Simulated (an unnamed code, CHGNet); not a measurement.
# How well does each level of theory give the c axis length of 1T (CdI2-type) HfSe2?

Reference value: 6.153 Å (measured, temperature not stated, zero-point anharmonic expansion removed (computed with revB86b-DF2); no thermal correction; as tabulated in Björkman (2014), arXiv:1406.2436).

**Question.** Put these levels in order of the c axis length that they give for 1T (CdI2-type) HfSe2, smallest first: CHGNet-r²SCAN, PBE (unnamed code), r²SCAN-D4 (unnamed code).

**Answer.** r²SCAN-D4 (6.299 Å), CHGNet-r²SCAN (6.488 Å), PBE (7.023 Å)

Differences against the reference: CHGNet-r²SCAN +5.44 %, PBE +14.1 %, r²SCAN-D4 +2.37 %.

The reference isn't brought to a static lattice, while the calculations are for one, so the differences are not the levels' errors alone.  Density-functional levels without +SOC have no spin–orbit coupling. PBE: for a layered or molecular solid the relaxed cell lies over 5 % above the published volume, where the minimum can be shallow. PBE: the cell comes from a level without a dispersion term, which matters for the spacing of layers, chains or molecules. Cutoffs differ between the levels. The unnamed code's density-functional and Hartree–Fock values are scalar-relativistic unless marked +SOC, with PAW data made under PBE.

Machine-learned potentials (CHGNet-r²SCAN) are trained on DFT data: a solid inside that data is no test of them.

Differences are worked out from the printed values.
